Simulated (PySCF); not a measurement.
# UPBE0/STO-3G run of CNO (nco radical)

Aim: the energy change on altering one bond length of CNO (nco radical) at UPBE0/STO-3G, from 2 runs. Input form: a Python script.

Program for the calculation: PySCF 2.14.0.

**Experimental background.**

NIST CCCBDB quotes, for the gas: dipole moment 0.64 D.

How close the calculation comes is told at the end.

### 1 The structure to begin with

CNO: 3 atoms, total charge 0, spin state doublet. SMILES: `[N]=C=O`. The shape is that of a PBE0-D4/def2-TZVP optimisation.

Bond lengths: N1–C2 1.222 Å, C2–O3 1.171 Å. Angles: N1–C2–O3 180.0°.

### 2 A single-point energy at UPBE0/STO-3G

Contents of job.py:

```python
from pyscf import gto, dft

molecule = gto.M(
    atom='''
N        0.968200       0.423100       0.579200
C       -0.013800      -0.006000      -0.008300
O       -0.954400      -0.417100      -0.571000
''',
    verbose=3,
    charge=0,
    max_memory=1860,
    basis='sto-3g',
    spin=1,
)

mf = dft.UKS(molecule)
mf.xc = 'pbe0'
mf.conv_tol = 1e-10
mf.grids.level = 5
mf.kernel()
if not mf.converged:
    mf = mf.newton().run(mf.mo_coeff, mf.mo_occ)

etot = mf.e_tot
print('E(%s) = %.9f' % ('PBE0', etot))
```

The run is started by

```console
$ OMP_NUM_THREADS=1 python job.py
```

Output:

```text
converged SCF energy = -165.579137877002  <S^2> = 0.77313093  2S+1 = 2.0229987
E(PBE0) = -165.579137877
```

Wall time 2.9 s (1 thread of Intel Xeon Platinum 8488C (Sapphire Rapids), shared host); peak memory 0.18 GiB.

### 3 The distorted shape at the same level

Contents of input.xyz:

```xyz
3

N      1.753770     0.766367     1.049182
C     -0.013800    -0.006000    -0.008300
O     -0.954400    -0.417100    -0.571000
```

Contents of job.py:

```python
from pyscf import gto, dft

system = gto.M(
    atom='input.xyz',
    max_memory=1860,
    basis='sto-3g',
    charge=0,
    verbose=3,
    spin=1,
)

mf = dft.UKS(system)
mf.xc = 'pbe0'
mf.grids.level = 5
mf.conv_tol = 1e-10
mf.kernel()
if not mf.converged:
    mf = mf.newton().run(mf.mo_coeff, mf.mo_occ)

e_final = mf.e_tot
print(f'total energy: {e_final:.8f} hartree')
```

The run is started by

```console
$ OMP_NUM_THREADS=1 python job.py
```

Output:

```text
converged SCF energy = -165.403210474748  <S^2> = 0.7580083  2S+1 = 2.0079923
total energy: -165.40321047 hartree
```

Run time: 5.1 s. Hardware: 1 thread of Intel Xeon Platinum 8488C (Sapphire Rapids), shared host; peak memory 0.18 GiB.

### 4 Outcome

At UPBE0/STO-3G:

```
                                                         quantity          value
                                        first shape: total energy  -165.57914 Eh
                                       first shape: dipole moment         1.07 D
                  first shape: HOMO energy (highest over α and β)       -6.02 eV
                   first shape: LUMO energy (lowest over α and β)       -2.69 eV
                                                first shape: ⟨S²⟩          0.773
                                    distorted shape: total energy  -165.40321 Eh
                                   distorted shape: dipole moment         1.38 D
              distorted shape: HOMO energy (highest over α and β)       -2.12 eV
               distorted shape: LUMO energy (lowest over α and β)        0.49 eV
                                            distorted shape: ⟨S²⟩          0.758
energy change with the N1–C2 bond stretched from 1.222 to 2.200 Å       4.787 eV
```

With the N1–C2 bond stretched from 1.222 to 2.200 Å the energy rises by 4.79 eV (462 kJ/mol). The first shape isn't relaxed at this level, so the change isn't measured from a minimum. Mulliken charges (first shape) run from -0.14 on N1 to +0.22 on C2; they depend strongly on the basis. Experiment gives 0.64 D for the dipole moment (NIST CCCBDB), so the computed value is 0.43 D (67 %) too high.
